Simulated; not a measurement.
According to PBE in a plane-wave PAW code, WS₂ in the hexagonal phase (P6_3/mmc; W on 2c, S on 4f) relaxes to a = 3.188 Å, c = 14.828 Å. W has 6 nearest neighbours from 2.42 Å (trigonal prismatic); S has 3 nearest neighbours from 2.42 Å (trigonal pyramidal). Its formation energy from the elements is -0.83 eV/atom, with no fitted shifts.

The Kohn–Sham gap is 1.62 eV (indirect). The valence maximum lies at Γ and the conduction minimum on the H–K line, 53 % of the way from H (4 equivalent valleys).

Measured, for comparison: gap (eV) 1.35 [bulk 2H; room temperature; as given in Carlos M. O. Bastos, Rafael Besse, Juarez L. F. Da Silva et al., Physical Review Materials (2019), arXiv:1903.08112] against 1.62 (no spin–orbit coupling); a (Å) 3.153 [room temperature; 300 K; as given in arXiv:1605.07067] against 3.188; c (Å) 12.323 [room temperature; 300 K; as given in arXiv:1605.07067] against 14.828 (so far off that another phase or state, or a fault of the measured value, is possible). The calculation is for a static lattice.

The PBE relaxation kept the symmetry of its start. The run is not spin-polarised. The volume lies over 15 % above that of the usual cell of this phase: another minimum, or an error of the functional. A crystal of weakly bound layers computed without a dispersion correction: the cell and the soft elastic constants depend strongly on that. The references are the lowest solids computed at this level, not always the standard phases. Spin–orbit coupling is left out wherever it is not named.

Potentials: the earlier of the program's two PAW sets.
